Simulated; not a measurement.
SnTe, first-principles data

SnTe:
Space group Fm-3m (No. 225); a = 6.4095 Å, b = 6.4095 Å, c = 6.4095 Å, α = 90.00°, β = 90.00°, γ = 90.00°

```json
[
 {"atom": "Sn", "site": "4a", "symmetry": "m-3m", "x": "0.0000", "y": "0.0000", "z": "0.0000"},
 {"atom": "Te", "site": "4b", "symmetry": "m-3m", "x": "0.5000", "y": "0.5000", "z": "0.5000"}
]
```
(The calculation used a cell of 2 atoms; values per cell refer to that cell.)

Space group Fm-3m (No. 225), rock salt; conventional cell a = 6.410 Å, b = 6.410 Å, c = 6.410 Å, α = 90.00°, β = 90.00°, γ = 90.00°.

Method: plane-wave PAW PBE. The cell and atoms are relaxed at this level. Other levels are named where they apply.

### Cell and energy

```json
{
 "volume_per_atom": "32.91 Å³",
 "density": "6.21 g/cm³",
 "Formation energy from the elements (no fitted shifts)": "-0.29 eV/atom"
}
```

### Electronic structure

```json
{
  "band_gap": "0.05 eV (direct)",
  "valence_band_maximum": "at L",
  "conduction_band_minimum": "at L (4 equivalent valleys)",
  "Gap with spin–orbit coupling": "0.11 eV (the band order may be inverted)"
}
```

### Mechanics

```json
{
  "Bulk modulus (Birch–Murnaghan fit)": "40.2 GPa",
  "Pressure derivative B′": "4.4"
}
```

Measured values beside these (the calculation is for a static lattice, so differences also hold thermal and zero-point effects unless the basis says static lattice):

| quantity | measured | PBE | basis and source |
|---|---|---|---|
| gap (eV) | 0.30 | 0.05 (0.11 with spin–orbit coupling) | bulk gap, ARPES or transport; rounded; 0 K or low temperature; 4 K; as given in Yoichi Ando, Journal of the Physical Society of Japan (2013), arXiv:1304.5693 |
| a (Å) | 6.316 | 6.410 | room temperature; as given in Ayanesh Maiti, Ankita Singh, Kartik K. Iyer et al., Applied Physics Letters (2022), arXiv:2109.01420 |
| B₀ (GPa) | 37.8 | 40.2 | temperature not stated; as given in Cormac Toher, Corey Oses, Jose J. Plata et al., Physical Review Materials (2017), arXiv:1611.05714 |
| ΔH_f (eV/atom) | -0.31 | -0.29 | room temperature; 298 K; as given in Amanda Wang, Ryan Kingsbury, Matthew McDermott et al., Scientific Reports (2021), doi:10.1038/s41598-021-94550-5 |

Symmetry was held in the PBE relaxation. The references are the lowest solids computed at this level, not always the standard phases. Scalar-relativistic: spin–orbit coupling is off unless named, which matters more the heavier the elements.

Potentials: the earlier of the program's two PAW sets.
